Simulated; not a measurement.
Data sheet: Ga₂O₃ (DFT)

Ga$_{2}$O$_{3}$:
```
Ga2O3
1.0
    6.13940     1.52370     0.00000
   -6.13940     1.52370     0.00000
   -1.37692     0.00000     5.64419
Ga O
4 6
Cartesian
 -2.89322   1.52370   3.86934
  1.51630   1.52370   1.77485
  4.74691   1.52370   1.15545
 -6.12384   1.52370   4.48874
 -0.97849   1.52370   4.19963
 -0.39843   1.52370   1.44456
  3.41039   1.52370   2.46786
 -4.78732   1.52370   3.17633
 -4.26104   1.52370   0.61783
  2.88412   1.52370   5.02636
```

Space group C2/m (No. 12); conventional cell a = 12.2788 Å, b = 3.0474 Å, c = 5.8097 Å, α = γ = 90.00°, β = 103.71°.

Method: plane-wave PAW PBEsol. Structure relaxed to zero pressure with the same functional. Other levels are named where they apply.

**Cell and energy**

```
Property                                                      Result
-----------------------------------------------------  -------------
Volume per atom                                             10.56 Å³
Density                                                   5.90 g/cm³
Formation energy from the elements (no fitted shifts)  -1.89 eV/atom
```

**Electronic structure**

```
Quantity                                                                                                                                                Value
------------------------------------------------  -----------------------------------------------------------------------------------------------------------
Band gap                                                                                                                2.22 eV (smallest direct gap 2.25 eV)
Valence-band maximum                              on the M2–D line, 20 % of the way from M2 (k = 0.448, 0.453, -0.500 in fractions of the reciprocal vectors)
Conduction-band minimum                                                                                                                                  at Γ
Electron effective mass                                                                                                0.22, 0.23, 0.24 mₑ (principal values)
Electron effective mass with spin–orbit coupling                                                                       0.22, 0.23, 0.24 mₑ (principal values)
Hole effective mass                                                                                                       3.1, 3.4, 4.4 mₑ (principal values)
Hole effective mass with spin–orbit coupling                                                                              3.1, 3.4, 4.4 mₑ (principal values)
HSE06 gap on the PBEsol cell                                                                                                                          4.13 eV
Gap with spin–orbit coupling                                                                                                                          2.22 eV
```

**Mechanics**

```
Quantity                                                                                                                                                                                      Value
--------------------------------------------  -----------------------------------------------------------------------------------------------------------------------------------------------------
Bulk modulus (Birch–Murnaghan fit)                                                                                                                                                          162 GPa
Pressure derivative B′                                                                                                                                                                          2.2
Elastic constants (relaxed ions, GPa)         C11 = 223, C22 = 332, C33 = 327, C12 = 117, C13 = 130, C23 = 79.9, C44 = 51.8, C55 = 65.9, C66 = 91.7, C15 = -17.4, C25 = 11.6, C35 = 7.6, C46 = 18.4
Mechanical stability                                                                                                                                         stable (all eigenvalues of C positive)
Hill bulk and shear moduli                                                                                                                                                         169 and 72.9 GPa
Young's modulus                                                                                                                                                                             191 GPa
Poisson's ratio                                                                                                                                                                                0.31
Debye temperature from the elastic constants                                                                                                                                                  534 K
```

**Dielectric response**

```
Quantity                                                                  Value
----------------------------------------  -------------------------------------
Electronic dielectric constant ε∞ (DFPT)        4.10 (xx), 4.20 (yy), 4.21 (zz)
Born charges (a third of the trace)       Ga +2.90 to +3.27, O -2.17 to -1.98 e
```

Measured values beside these (the calculation is for a static lattice, so differences also hold thermal and zero-point effects unless the basis says static lattice):

| quantity | measured | PBEsol | basis and source |
|---|---|---|---|
| gap (eV) | 4.85 | 2.22 (2.22 with spin–orbit coupling); HSE06 4.13 | ARPES, indirect, as cited; room temperature; as given in Kelsey A. Mengle, Guangsha Shi, Dylan Bayerl et al., Applied Physics Letters (2016), arXiv:1902.02681 |

The cell was relaxed with PBEsol under the symmetry of its start. The references are the lowest solids computed at this level, not always the standard phases (solids in place of the gases). Scalar-relativistic: spin–orbit coupling is off unless named, which matters more the heavier the elements.

Potentials: the earlier of the program's two PAW sets. The files were generated under PBE; for other functionals the program regenerates the frozen cores, and for LDA and PBEsol the local potential too.
